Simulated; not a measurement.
# SiN2 (triplet): SPW92, PBE, r2SCAN, B97M-V, PBE0, B3LYP over vertical spin and charge gaps and displaced geometries, cc-pVDZ, part 2 of 3

Gaussian basis; cc-pVDZ, all electrons in the functionals. The steps go on from the part before.

## Step 17: r2SCAN, displaced geometry v1

Contents of in.yaml:

```yaml
crystal:
  periodic: [false, false, false]
  atoms:
    - {symbol: N, position_ang: [-0.015433, -0.009008, -1.316360]}
    - {symbol: N, position_ang: [-0.016266, -0.025151, -0.190813]}
    - {symbol: Si, position_ang: [0.031698, 0.034159, 1.507173]}
basis:
  gaussian: {orbitals: cc-pVDZ}
magnetization: {spin_polarized: true, initial_magnetization: 2}
hamiltonian: {xc: {name: r2SCAN}}
output: {forces: true}
```

Run with:

```sh
$ dft run in.yaml --threads 1 --pin off --events-out ev --progress --plain --max-ram 2393MiB
```

Standard output:

```text
Functional definition: r2SCAN
  name "r2SCAN"
  cite "Furness, Kaplan, Ning, Perdew & Sun, J. Phys. Chem. Lett. 11, 8208 (2020) doi:10.1021/acs.jpclett.0c02405"
  cite "Furness, Kaplan, Ning, Perdew & Sun, J. Phys. Chem. Lett. 11, 9248 (2020) doi:10.1021/acs.jpclett.0c03077"
  parent r2scan
  parameter k0 = 0.174
  parameter k1 = 0.065
  parameter a1 = 4.9479
  exchange = r2scan_x(k0 = k0, k1 = k1, a1 = a1)
  correlation = r2scan_c
461 factors; integrals over basis functions are off by at most 5.2e-4 eV
mean field evaluation 1: about -10846.5546 eV, gradient 3.3e1 eV
mean field evaluation 2: about -10771.4844 eV, gradient 1.0e2 eV
mean field evaluation 4: about -10851.4721 eV, gradient 2.1e1 eV
mean field evaluation 8: about -10853.2604 eV, gradient 1.9e-1 eV
mean field evaluation 16: about -10853.2608 eV, gradient 1.6e-4 eV
mean field -10853.26084248 eV, -398.8499793567 hartree, gradient 3.3e-5 eV, S^2 2.032161; 0 other end points of the search recorded, 0 dependent functions left out
the calculation of the forces begins
reference -10853.26084982 eV, -398.8499796264 hartree; 15, 13 occupied and 31, 33 virtual orbitals, 461 factors
Total energy: -10853.26084982 eV, -398.8499796264 hartree
Atom 0 at    -0.015433    -0.009008    -1.316360 Å, force    -0.055073    -0.042832    -3.880807 eV/Å
Atom 1 at    -0.016266    -0.025151    -0.190813 Å, force     0.043717     0.046582     2.119037 eV/Å
Atom 2 at     0.031698     0.034159     1.507173 Å, force     0.011355    -0.003750     1.761770 eV/Å
Dipole moment:     0.000464    -0.000092     0.067315 e Å
```

It took 1.3 s on 1 thread of Intel Xeon 6975P-C, shared host.

From the report: ⟨S²⟩ of the determinant 2.032 (pure triplet: 2.00).

From charge 0, triplet: +2.0 kcal/mol.

## Step 18: r2SCAN, displaced geometry v2

Contents of in.yaml:

```yaml
crystal:
  periodic: [false, false, false]
  atoms:
    - {symbol: N, position_ang: [0.084376, 0.005225, -1.343002]}
    - {symbol: N, position_ang: [-0.080498, 0.013599, -0.194709]}
    - {symbol: Si, position_ang: [-0.003878, -0.018825, 1.537711]}
basis:
  gaussian: {orbitals: cc-pVDZ}
magnetization: {spin_polarized: true, initial_magnetization: 2}
hamiltonian: {xc: {name: r2SCAN}}
output: {forces: true}
```

The command is unchanged.

Standard output:

```text
Functional definition: r2SCAN
  name "r2SCAN"
  cite "Furness, Kaplan, Ning, Perdew & Sun, J. Phys. Chem. Lett. 11, 8208 (2020) doi:10.1021/acs.jpclett.0c02405"
  cite "Furness, Kaplan, Ning, Perdew & Sun, J. Phys. Chem. Lett. 11, 9248 (2020) doi:10.1021/acs.jpclett.0c03077"
  parent r2scan
  parameter k0 = 0.174
  parameter k1 = 0.065
  parameter a1 = 4.9479
  exchange = r2scan_x(k0 = k0, k1 = k1, a1 = a1)
  correlation = r2scan_c
461 factors; integrals over basis functions are off by at most 6.6e-4 eV
mean field evaluation 1: about -10846.3756 eV, gradient 3.3e1 eV
mean field evaluation 2: about -10764.9217 eV, gradient 1.1e2 eV
mean field evaluation 4: about -10850.7479 eV, gradient 2.4e1 eV
mean field evaluation 8: about -10853.3285 eV, gradient 2.2e-1 eV
mean field evaluation 16: about -10853.3292 eV, gradient 1.8e-4 eV
mean field -10853.32917685 eV, -398.8524905985 hartree, gradient 3.4e-5 eV, S^2 2.036484; 0 other end points of the search recorded, 0 dependent functions left out
the calculation of the forces begins
reference -10853.32918420 eV, -398.8524908687 hartree; 15, 13 occupied and 31, 33 virtual orbitals, 461 factors
Total energy: -10853.32918420 eV, -398.8524908687 hartree
Atom 0 at     0.084376     0.005225    -1.343002 Å, force    -0.339683     0.045681     0.108021 eV/Å
Atom 1 at    -0.080498     0.013599    -0.194709 Å, force     0.525115    -0.062979    -0.773614 eV/Å
Atom 2 at    -0.003878    -0.018825     1.537711 Å, force    -0.185432     0.017299     0.665593 eV/Å
Dipole moment:    -0.002379    -0.001178     0.119728 e Å
```

Run time: 1.3 s. Hardware: 1 thread of Intel Xeon 6975P-C, shared host.

From the report: ⟨S²⟩ of the determinant 2.036 (pure triplet: 2.00).

From charge 0, triplet: +0.4 kcal/mol.

## Step 19: B97M-V, charge 0, triplet

Contents of in.yaml:

```yaml
crystal:
  periodic: [false, false, false]
  atoms:
    - {symbol: N, position_ang: [0.000000, 0.000000, -1.338000]}
    - {symbol: N, position_ang: [0.000000, 0.000000, -0.201300]}
    - {symbol: Si, position_ang: [0.000000, 0.000000, 1.539300]}
basis:
  gaussian: {orbitals: cc-pVDZ}
magnetization: {spin_polarized: true, initial_magnetization: 2}
hamiltonian: {xc: {name: B97M-V}}
```

The command is unchanged.

Standard output, shortened:

```text
Functional definition: B97M-V
  name "B97M-V"
  cite "Mardirossian & Head-Gordon, J. Chem. Phys. 142, 074111 (2015) doi:10.1063/1.4907719"
  cite "Becke, J. Chem. Phys. 107, 8554 (1997) doi:10.1063/1.475007"
  cite "Vydrov & Van Voorhis, J. Chem. Phys. 133, 244103 (2010) doi:10.1063/1.3521275"
  # Of w^i u^j: cxij and so on, Table III.
[...]
  gx(w, u) = cx00 + cx01*u + cx02*u^2 + (cx10 + cx11*u)*w
[...]
      + integral(e_c_pw_mod_opposite_spin*gos(b97_w_opposite, b97_u_opposite)) + vv10(b, c)
461 factors; integrals over basis functions are off by at most 5.8e-4 eV
[...]
mean field -10853.17028388 eV, -398.8466513897 hartree, gradient 3.2e-5 eV, S^2 2.023343; 0 other end points of the search recorded, 0 dependent functions left out
reference -10853.17031931 eV, -398.8466526917 hartree; 15, 13 occupied and 31, 33 virtual orbitals, 461 factors
Total energy: -10853.17031931 eV, -398.8466526917 hartree
```

Wall time 1.8 s (1 thread of Intel Xeon 6975P-C, shared host).

From the report: ⟨S²⟩ of the determinant 2.023 (pure triplet: 2.00).

## Step 20: B97M-V, displaced geometry v1

Contents of in.yaml:

```yaml
crystal:
  periodic: [false, false, false]
  atoms:
    - {symbol: N, position_ang: [-0.015433, -0.009008, -1.316360]}
    - {symbol: N, position_ang: [-0.016266, -0.025151, -0.190813]}
    - {symbol: Si, position_ang: [0.031698, 0.034159, 1.507173]}
basis:
  gaussian: {orbitals: cc-pVDZ}
magnetization: {spin_polarized: true, initial_magnetization: 2}
hamiltonian: {xc: {name: B97M-V}}
```

Launched as before.

Standard output, shortened:

```text
Functional definition: B97M-V
  name "B97M-V"
  cite "Mardirossian & Head-Gordon, J. Chem. Phys. 142, 074111 (2015) doi:10.1063/1.4907719"
  cite "Becke, J. Chem. Phys. 107, 8554 (1997) doi:10.1063/1.475007"
  cite "Vydrov & Van Voorhis, J. Chem. Phys. 133, 244103 (2010) doi:10.1063/1.3521275"
  # Of w^i u^j: cxij and so on, Table III.
[...]
  gx(w, u) = cx00 + cx01*u + cx02*u^2 + (cx10 + cx11*u)*w
[...]
      + integral(e_c_pw_mod_opposite_spin*gos(b97_w_opposite, b97_u_opposite)) + vv10(b, c)
461 factors; integrals over basis functions are off by at most 5.2e-4 eV
[...]
mean field -10853.09544851 eV, -398.8439012403 hartree, gradient 4.9e-5 eV, S^2 2.022921; 0 other end points of the search recorded, 0 dependent functions left out
reference -10853.09548371 eV, -398.8439025340 hartree; 15, 13 occupied and 31, 33 virtual orbitals, 461 factors
Total energy: -10853.09548371 eV, -398.8439025340 hartree
```

Wall time 1.8 s (1 thread of Intel Xeon 6975P-C, shared host).

From the report: ⟨S²⟩ of the determinant 2.023 (pure triplet: 2.00).

From charge 0, triplet: +1.7 kcal/mol.

## Step 21: PBE0, charge 0, triplet

Contents of in.yaml:

```yaml
crystal:
  periodic: [false, false, false]
  atoms:
    - {symbol: N, position_ang: [0.000000, 0.000000, -1.338000]}
    - {symbol: N, position_ang: [0.000000, 0.000000, -0.201300]}
    - {symbol: Si, position_ang: [0.000000, 0.000000, 1.539300]}
basis:
  gaussian: {orbitals: cc-pVDZ}
magnetization: {spin_polarized: true, initial_magnetization: 2}
hamiltonian: {xc: {name: PBE0}}
output: {orbitals: {seedname: orbitals}}
```

Launched as before.

Standard output, shortened:

```text
Functional definition: PBE0
  name "PBE0"
  cite "Adamo & Barone, J. Chem. Phys. 110, 6158 (1999) doi:10.1063/1.478522"
  cite "Perdew, Burke & Ernzerhof, Phys. Rev. Lett. 77, 3865 (1996) doi:10.1103/PhysRevLett.77.3865"
  parent pbe
[...]
461 factors; integrals over basis functions are off by at most 5.8e-4 eV
[...]
mean field -10848.84851268 eV, -398.6878292273 hartree, gradient 8.8e-5 eV, S^2 2.031512; 0 other end points of the search recorded, 0 dependent functions left out
reference -10848.84853033 eV, -398.6878298759 hartree; 15, 13 occupied and 31, 33 virtual orbitals, 461 factors
Total energy: -10848.84853033 eV, -398.6878298759 hartree
```

Wall time 0.72 s (1 thread of Intel Xeon 6975P-C, shared host).

From the report: ⟨S²⟩ of the determinant 2.032 (pure triplet: 2.00).

The fields below are evaluated on a grid from the run's orbitals.

Frontier orbitals at PBE0/cc-pVDZ (alpha spin), with the share of their density that lies nearest to each atom:

```tsv
orbital	energy (eV)	lies on
HOMO	-6.06	Si3 60 %; N1 23 %; N2 17 %
LUMO	-1.10	Si3 36 %; N1, N2 about 32 % each
```

ELF in a plane through or near 3 of the atoms.

Ten even steps from '0' (0.00) to '9' (0.95):
```
0000000000000000001110000000
0000000000000000123332100000
0000000000000000135665320000
0000000110000001247887641000
0000001221101111357898752000
0000013554323333368999874100
0000136886545664456799986200
0000258998777887421139997410
0000379985686588414527998410
0001479961581459329755998510
0001479963581649328655998510
0000379985686488406627998410
0000258998777787421249997410
0000136876545664456789986200
0000013554223333368999874100
0000001221101111357898752000
0000000110000001247887642000
0000000000000000135665320000
0000000000000000123332100000
0000000000000000000110000000
```
The map spans 8.3 Å across and 5.2 Å up, centred on the molecule. Atoms in the plane (x, y in Å): N1 (-1.3, 0.0), N2 (-0.2, 0.0), Si3 (1.5, 0.0).

On the surface of density 0.002 e/bohr³ the electrostatic potential runs from -0.64 V near N1 to 0.76 V near N2.

The spin density lies nearest to Si3 56 %; N1 29 %; N2 15 %.

## Step 22: PBE0, charge 0, singlet

Edit in.yaml of step 21 so:

```diff
@@ -8,4 +8,4 @@
   gaussian: {orbitals: cc-pVDZ}
-magnetization: {spin_polarized: true, initial_magnetization: 2}
+magnetization: {spin_polarized: true, initial_magnetization: 0}
 hamiltonian: {xc: {name: PBE0}}
-output: {orbitals: {seedname: orbitals}}
+output: {forces: true, orbitals: {seedname: orbitals}}
```

Same command.

Standard output:

```text
Functional definition: PBE0
  name "PBE0"
  cite "Adamo & Barone, J. Chem. Phys. 110, 6158 (1999) doi:10.1063/1.478522"
  cite "Perdew, Burke & Ernzerhof, Phys. Rev. Lett. 77, 3865 (1996) doi:10.1103/PhysRevLett.77.3865"
  parent pbe
  parameter a = 0.25
  parameter kappa = 0.804
  parameter beta = 0.06672455060314922
  exchange = (1 - a)*pbe_x(kappa = kappa, mu = beta*pi^2/3) + a*exact_x
  correlation = pbe_c(beta = beta)
461 factors; integrals over basis functions are off by at most 5.8e-4 eV
mean field evaluation 1: about -10843.4263 eV, gradient 2.7e1 eV
mean field evaluation 2: about -10827.0930 eV, gradient 5.9e1 eV
mean field evaluation 4: about -10847.3463 eV, gradient 9.8e0 eV
mean field evaluation 8: about -10847.8380 eV, gradient 2.7e-1 eV
mean field evaluation 16: about -10847.8385 eV, gradient 2.1e-5 eV
mean field evaluation 32: about -10847.6247 eV, gradient 1.6e0 eV
mean field evaluation 64: about -10847.8384 eV, gradient 1.5e-1 eV
mean field -10848.57823469 eV, -398.6778966945 hartree, gradient 1.5e-5 eV, S^2 1.016983; 5 other end points of the search recorded, 0 dependent functions left out
the calculation of the forces begins
reference -10848.57825117 eV, -398.6778972999 hartree; 14, 14 occupied and 32, 32 virtual orbitals, 461 factors
Total energy: -10848.57825117 eV, -398.6778972999 hartree
Atom 0 at     0.000000     0.000000    -1.338000 Å, force     0.000000     0.000000    -0.997571 eV/Å
Atom 1 at     0.000000     0.000000    -0.201300 Å, force    -0.000000    -0.000000     0.098320 eV/Å
Atom 2 at     0.000000     0.000000     1.539300 Å, force     0.000000     0.000000     0.899252 eV/Å
Dipole moment:    -0.000000    -0.000000     0.087155 e Å
```

It took 2.7 s on 1 thread of Intel Xeon 6975P-C, shared host.

From the report: ⟨S²⟩ of the determinant 1.017 (pure singlet: 0.00). The determinant is far from a pure spin state, so its energy mixes those of several spin states (harmless only where they are near-degenerate, as at dissociation).

From charge 0, triplet: +6.2 kcal/mol.

## Step 23: PBE0, charge 0, quintet

Edit in.yaml of step 22 so:

```diff
@@ -8,3 +8,3 @@
   gaussian: {orbitals: cc-pVDZ}
-magnetization: {spin_polarized: true, initial_magnetization: 0}
+magnetization: {spin_polarized: true, initial_magnetization: 4}
 hamiltonian: {xc: {name: PBE0}}
```

The command is unchanged.

Standard output:

```text
Functional definition: PBE0
  name "PBE0"
  cite "Adamo & Barone, J. Chem. Phys. 110, 6158 (1999) doi:10.1063/1.478522"
  cite "Perdew, Burke & Ernzerhof, Phys. Rev. Lett. 77, 3865 (1996) doi:10.1103/PhysRevLett.77.3865"
  parent pbe
  parameter a = 0.25
  parameter kappa = 0.804
  parameter beta = 0.06672455060314922
  exchange = (1 - a)*pbe_x(kappa = kappa, mu = beta*pi^2/3) + a*exact_x
  correlation = pbe_c(beta = beta)
461 factors; integrals over basis functions are off by at most 5.8e-4 eV
mean field evaluation 1: about -10834.7836 eV, gradient 3.5e1 eV
mean field evaluation 2: about -10734.9502 eV, gradient 1.2e2 eV
mean field evaluation 4: about -10841.8815 eV, gradient 1.7e1 eV
mean field evaluation 8: about -10843.3918 eV, gradient 5.1e-1 eV
mean field evaluation 16: about -10843.3946 eV, gradient 1.5e-4 eV
mean field -10843.39458619 eV, -398.4874011256 hartree, gradient 3.3e-5 eV, S^2 6.008842; 0 other end points of the search recorded, 0 dependent functions left out
the calculation of the forces begins
reference -10843.39460475 eV, -398.4874018076 hartree; 16, 12 occupied and 30, 34 virtual orbitals, 461 factors
Total energy: -10843.39460475 eV, -398.4874018076 hartree
Atom 0 at     0.000000     0.000000    -1.338000 Å, force     0.000000     0.000000    -6.791882 eV/Å
Atom 1 at     0.000000     0.000000    -0.201300 Å, force    -0.000000    -0.000000     7.159251 eV/Å
Atom 2 at     0.000000     0.000000     1.539300 Å, force     0.000000     0.000000    -0.367369 eV/Å
Dipole moment:    -0.000000    -0.000000     0.664150 e Å
```

Run time: 0.9 s. Hardware: 1 thread of Intel Xeon 6975P-C, shared host.

From the report: ⟨S²⟩ of the determinant 6.009 (pure quintet: 6.00).

From charge 0, triplet: +125.8 kcal/mol.

## Step 24: PBE0, charge 1, doublet

Edit in.yaml of step 23 so:

```diff
@@ -8,3 +8,4 @@
   gaussian: {orbitals: cc-pVDZ}
-magnetization: {spin_polarized: true, initial_magnetization: 4}
+total_charge: 1
+magnetization: {spin_polarized: true, initial_magnetization: 1}
 hamiltonian: {xc: {name: PBE0}}
```

The command is unchanged.

Standard output:

```text
Functional definition: PBE0
  name "PBE0"
  cite "Adamo & Barone, J. Chem. Phys. 110, 6158 (1999) doi:10.1063/1.478522"
  cite "Perdew, Burke & Ernzerhof, Phys. Rev. Lett. 77, 3865 (1996) doi:10.1103/PhysRevLett.77.3865"
  parent pbe
  parameter a = 0.25
  parameter kappa = 0.804
  parameter beta = 0.06672455060314922
  exchange = (1 - a)*pbe_x(kappa = kappa, mu = beta*pi^2/3) + a*exact_x
  correlation = pbe_c(beta = beta)
461 factors; integrals over basis functions are off by at most 5.8e-4 eV
mean field evaluation 1: about -10829.9829 eV, gradient 4.1e1 eV
mean field evaluation 2: about -10758.1168 eV, gradient 1.1e2 eV
mean field evaluation 4: about -10838.6069 eV, gradient 2.0e1 eV
mean field evaluation 8: about -10840.4042 eV, gradient 4.6e-1 eV
mean field evaluation 16: about -10840.4054 eV, gradient 2.4e-4 eV
mean field -10840.40542322 eV, -398.3775514127 hartree, gradient 5.1e-5 eV, S^2 0.764158; 0 other end points of the search recorded, 0 dependent functions left out
the calculation of the forces begins
reference -10840.40543975 eV, -398.3775520203 hartree; 14, 13 occupied and 32, 33 virtual orbitals, 461 factors
Total energy: -10840.40543975 eV, -398.3775520203 hartree
Atom 0 at     0.000000     0.000000    -1.338000 Å, force     0.000000     0.000000     0.943683 eV/Å
Atom 1 at     0.000000     0.000000    -0.201300 Å, force    -0.000000    -0.000000    -3.239580 eV/Å
Atom 2 at     0.000000     0.000000     1.539300 Å, force     0.000000     0.000000     2.295897 eV/Å
Dipole moment:    -0.000000    -0.000000     0.458434 e Å
```

It took 0.84 s on 1 thread of Intel Xeon 6975P-C, shared host.

From the report: ⟨S²⟩ of the determinant 0.764 (pure doublet: 0.75).

From charge 0, triplet: +194.7 kcal/mol.

## Step 25: PBE0, charge 1, quartet

Edit in.yaml of step 24 so:

```diff
@@ -9,4 +9,4 @@
 total_charge: 1
-magnetization: {spin_polarized: true, initial_magnetization: 1}
+magnetization: {spin_polarized: true, initial_magnetization: 3}
 hamiltonian: {xc: {name: PBE0}}
-output: {forces: true, orbitals: {seedname: orbitals}}
+output: {orbitals: {seedname: orbitals}}
```

Same command.

Standard output, shortened:

```text
Functional definition: PBE0
  name "PBE0"
  cite "Adamo & Barone, J. Chem. Phys. 110, 6158 (1999) doi:10.1063/1.478522"
  cite "Perdew, Burke & Ernzerhof, Phys. Rev. Lett. 77, 3865 (1996) doi:10.1103/PhysRevLett.77.3865"
  parent pbe
[...]
461 factors; integrals over basis functions are off by at most 5.8e-4 eV
[...]
mean field -10837.67629859 eV, -398.2772579323 hartree, gradient 5.4e-6 eV, S^2 3.771398; 0 other end points of the search recorded, 0 dependent functions left out
reference -10837.67631735 eV, -398.2772586216 hartree; 15, 12 occupied and 31, 34 virtual orbitals, 461 factors
Total energy: -10837.67631735 eV, -398.2772586216 hartree
```

It took 0.69 s on 1 thread of Intel Xeon 6975P-C, shared host.

From the report: ⟨S²⟩ of the determinant 3.771 (pure quartet: 3.75).

From charge 0, triplet: +257.6 kcal/mol.

## Step 26: PBE0, displaced geometry v1

Contents of in.yaml:

```yaml
crystal:
  periodic: [false, false, false]
  atoms:
    - {symbol: N, position_ang: [-0.015433, -0.009008, -1.316360]}
    - {symbol: N, position_ang: [-0.016266, -0.025151, -0.190813]}
    - {symbol: Si, position_ang: [0.031698, 0.034159, 1.507173]}
basis:
  gaussian: {orbitals: cc-pVDZ}
magnetization: {spin_polarized: true, initial_magnetization: 2}
hamiltonian: {xc: {name: PBE0}}
output: {forces: true, orbitals: {seedname: orbitals}}
```

Same command.

Standard output:

```text
Functional definition: PBE0
  name "PBE0"
  cite "Adamo & Barone, J. Chem. Phys. 110, 6158 (1999) doi:10.1063/1.478522"
  cite "Perdew, Burke & Ernzerhof, Phys. Rev. Lett. 77, 3865 (1996) doi:10.1103/PhysRevLett.77.3865"
  parent pbe
  parameter a = 0.25
  parameter kappa = 0.804
  parameter beta = 0.06672455060314922
  exchange = (1 - a)*pbe_x(kappa = kappa, mu = beta*pi^2/3) + a*exact_x
  correlation = pbe_c(beta = beta)
461 factors; integrals over basis functions are off by at most 5.2e-4 eV
mean field evaluation 1: about -10843.3320 eV, gradient 2.9e1 eV
mean field evaluation 2: about -10820.2951 eV, gradient 6.9e1 eV
mean field evaluation 4: about -10848.2270 eV, gradient 9.8e0 eV
mean field evaluation 8: about -10848.7670 eV, gradient 7.1e-1 eV
mean field evaluation 16: about -10848.7711 eV, gradient 4.5e-4 eV
mean field -10848.77106000 eV, -398.6849828937 hartree, gradient 5.3e-5 eV, S^2 2.030734; 0 other end points of the search recorded, 0 dependent functions left out
the calculation of the forces begins
reference -10848.77107781 eV, -398.6849835484 hartree; 15, 13 occupied and 31, 33 virtual orbitals, 461 factors
Total energy: -10848.77107781 eV, -398.6849835484 hartree
Atom 0 at    -0.015433    -0.009008    -1.316360 Å, force    -0.056441    -0.056744    -2.995298 eV/Å
Atom 1 at    -0.016266    -0.025151    -0.190813 Å, force     0.045464     0.061181     1.230232 eV/Å
Atom 2 at     0.031698     0.034159     1.507173 Å, force     0.010977    -0.004437     1.765066 eV/Å
Dipole moment:     0.000759     0.000393     0.068596 e Å
```

Wall time 0.81 s (1 thread of Intel Xeon 6975P-C, shared host).

From the report: ⟨S²⟩ of the determinant 2.031 (pure triplet: 2.00).

From charge 0, triplet: +1.8 kcal/mol.

## Step 27: PBE0, displaced geometry v2

Contents of in.yaml:

```yaml
crystal:
  periodic: [false, false, false]
  atoms:
    - {symbol: N, position_ang: [0.084376, 0.005225, -1.343002]}
    - {symbol: N, position_ang: [-0.080498, 0.013599, -0.194709]}
    - {symbol: Si, position_ang: [-0.003878, -0.018825, 1.537711]}
basis:
  gaussian: {orbitals: cc-pVDZ}
magnetization: {spin_polarized: true, initial_magnetization: 2}
hamiltonian: {xc: {name: PBE0}}
output: {forces: true, orbitals: {seedname: orbitals}}
```

Launched as before.

Standard output:

```text
Functional definition: PBE0
  name "PBE0"
  cite "Adamo & Barone, J. Chem. Phys. 110, 6158 (1999) doi:10.1063/1.478522"
  cite "Perdew, Burke & Ernzerhof, Phys. Rev. Lett. 77, 3865 (1996) doi:10.1103/PhysRevLett.77.3865"
  parent pbe
  parameter a = 0.25
  parameter kappa = 0.804
  parameter beta = 0.06672455060314922
  exchange = (1 - a)*pbe_x(kappa = kappa, mu = beta*pi^2/3) + a*exact_x
  correlation = pbe_c(beta = beta)
461 factors; integrals over basis functions are off by at most 6.6e-4 eV
mean field evaluation 1: about -10843.1181 eV, gradient 2.9e1 eV
mean field evaluation 2: about -10809.8389 eV, gradient 7.9e1 eV
mean field evaluation 4: about -10848.2036 eV, gradient 1.0e1 eV
mean field evaluation 8: about -10848.8067 eV, gradient 4.9e-1 eV
mean field evaluation 16: about -10848.8086 eV, gradient 3.2e-4 eV
mean field -10848.80857124 eV, -398.6863614063 hartree, gradient 5.0e-5 eV, S^2 2.036933; 0 other end points of the search recorded, 0 dependent functions left out
the calculation of the forces begins
reference -10848.80858877 eV, -398.6863620506 hartree; 15, 13 occupied and 31, 33 virtual orbitals, 461 factors
Total energy: -10848.80858877 eV, -398.6863620506 hartree
Atom 0 at     0.084376     0.005225    -1.343002 Å, force    -0.465224     0.052269     0.965526 eV/Å
Atom 1 at    -0.080498     0.013599    -0.194709 Å, force     0.653267    -0.070216    -1.608331 eV/Å
Atom 2 at    -0.003878    -0.018825     1.537711 Å, force    -0.188043     0.017947     0.642805 eV/Å
Dipole moment:    -0.000686    -0.001467     0.124090 e Å
```

Wall time 0.84 s (1 thread of Intel Xeon 6975P-C, shared host).

From the report: ⟨S²⟩ of the determinant 2.037 (pure triplet: 2.00).

From charge 0, triplet: +0.9 kcal/mol.

[end of part 2 of 3]
